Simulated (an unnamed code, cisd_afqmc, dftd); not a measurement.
System: CS, charge 0, singlet. CS (methanidylidynesulfanium, SMILES [C-]#[S+]).
B3LYP-D3(BJ)/def2-TZVP minimum from the unnamed code:
```xyz
2

C      0.0000     0.0000    -1.1142
S      0.0000     0.0000     0.4178
```
Charge 0, spin multiplicity 1.

Property: enthalpy of formation at 298 K (by atomisation, with harmonic B3LYP-D3(BJ) thermal terms and the atoms' measured values of the G2/97 table; no spin-orbit terms), in kcal/mol. UHF or UKS for unpaired electrons; spin-orbit terms are left out. Correlated methods leave the cores frozen. Rows without X2C or -DK are non-relativistic. AFQMC is phaseless with a CISD trial state; ± is one standard error, without the phaseless bias. Outlying blocks are dropped, and bars are widened where a walk drifts. Over all cases where full CI ran beside it in this data, AFQMC minus full CI had a median of +0.1 mEh and passed +0.4 mEh in a tenth of the cases. CBS(X,Y): correlation extrapolated as X^-3, Hartree-Fock from the larger set (Q,5: extrapolated as (X+1)exp(-9√X)). A bracket is a step between two methods taken in the basis named. The functionals are non-relativistic, so their misses hold any scalar relativity. '+ core + X2C': CCSD(T) terms for core correlation (cc-pwCVTZ, 1s frozen past Ne) and scalar relativity (cc-pVTZ-DK). The T1 diagnostic of CS ([C-]#[S+], singlet) reaches 0.025 in the sets run.

Measured: 66.9 kcal/mol, 279.9 kJ/mol (G2/97 table in ASE (Curtiss et al.)); atomic spin-orbit terms, which the calculations lack, would raise the computed values.

```json
[
 {"level": "HF/cc-pV(D+d)Z", "program": "unnamed code", "enthalpy of formation at 298 K (kcal/mol)": "143.6", "error against that value": "76.7"},
 {"level": "HF/cc-pV(5+d)Z", "program": "unnamed code", "enthalpy of formation at 298 K (kcal/mol)": "140.9", "error against that value": "74.0"},
 {"level": "PBE-D4/def2-TZVPD", "program": "unnamed code + dftd4", "enthalpy of formation at 298 K (kcal/mol)": "58.1", "error against that value": "-8.8"},
 {"level": "MP2/CBS(cc-pV(T+d)Z,cc-pV(Q+d)Z)", "program": "unnamed code", "enthalpy of formation at 298 K (kcal/mol)": "59.5", "error against that value": "-7.4"},
 {"level": "CCSDT(Q)/cc-pV(D+d)Z", "program": "unnamed code", "enthalpy of formation at 298 K (kcal/mol)": "82.5", "error against that value": "15.6"},
 {"level": "CCSDT(Q)/cc-pV(T+d)Z", "program": "unnamed code", "enthalpy of formation at 298 K (kcal/mol)": "74.4", "error against that value": "7.5"},
 {"level": "AFQMC/CISD/cc-pV(Q+d)Z", "program": "cisd_afqmc", "enthalpy of formation at 298 K (kcal/mol)": "70.7 ± 0.3", "error against that value": "3.8"},
 {"level": "CCSD(T)/CBS(cc-pV(Q+d)Z,cc-pV(5+d)Z) + [CCSDT(Q) - CCSD(T)]/cc-pV(5+d)Z + [CCSDTQ - CCSDT(Q)]/cc-pV(D+d)Z + core + X2C", "program": "unnamed code", "enthalpy of formation at 298 K (kcal/mol)": "66.2", "error against that value": "-0.7"}
]
```
